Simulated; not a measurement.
Spectroscopic constants of HF, closed-shell singlet (the spin of the measured ground state).

Constants: fifth-degree fit in 1/R to seven points, most abundant isotopes. Runs in def2 and cc sets follow the lowest solution found near the PBE0 minimum. The singlet is held restricted.

Frozen-core correlation. CBS: X⁻³ extrapolation of the correlation energy, Hartree–Fock from the larger set.

The values were computed with an electronic-structure code. Values without a source in brackets are computed.

Quantity: ω_e, from seven points a level.

Costs are ratios of core time to PBE/def2-TZVPP (roughly 2.7 s), for whole runs (searches for the state included, and forces where a run took them) on one shared machine, so rough; each error counts from the measured 4138.4 cm⁻¹ [Irikura, J. Phys. Chem. Ref. Data 36, 389 (2007)].

A star marks coupled-cluster runs past 200 virtual orbitals, where the program's memory plan changes under this machine's limit, so their costs aren't comparable with smaller runs.

```tsv
level	basis functions	cost
PBE/def2-TZVPP	45	×1
B3LYP/def2-TZVPP	45	×1
B2PLYP/def2-TZVPP	45	×1
r2SCAN/def2-TZVPP	45	×2
CCSD(T)/def2-TZVPP	45	×2
wB97M-V/def2-TZVPP	45	×2
CCSD(T)/aug-cc-pVTZ	69	×4
CCSD(T)/def2-QZVPP	87	×8
CCSD(T)/CBS(def2-TZVPP, def2-QZVPP)	-	×10
CCSD(T)/aug-cc-pVQZ	126	×30
CCSD(T)/aug-cc-pV5Z	207	×100*
CCSD(T)/CBS(aug-cc-pVQZ, aug-cc-pV5Z)	-	×100*
```

Q: What does the step from CCSD(T)/aug-cc-pVTZ to CCSD(T)/aug-cc-pVQZ cost and buy?

A: 69 to 126 functions, cost ×6 (rough); the error goes from -14 to 3 cm⁻¹.

Each error (cm⁻¹): PBE/def2-TZVPP -161; B3LYP/def2-TZVPP -53; B2PLYP/def2-TZVPP -19; r2SCAN/def2-TZVPP -46; CCSD(T)/def2-TZVPP 15; wB97M-V/def2-TZVPP -24; CCSD(T)/aug-cc-pVTZ -14; CCSD(T)/def2-QZVPP 24; CCSD(T)/CBS(def2-TZVPP, def2-QZVPP) 27; CCSD(T)/aug-cc-pVQZ 3; CCSD(T)/aug-cc-pV5Z 4; CCSD(T)/CBS(aug-cc-pVQZ, aug-cc-pV5Z) 3.
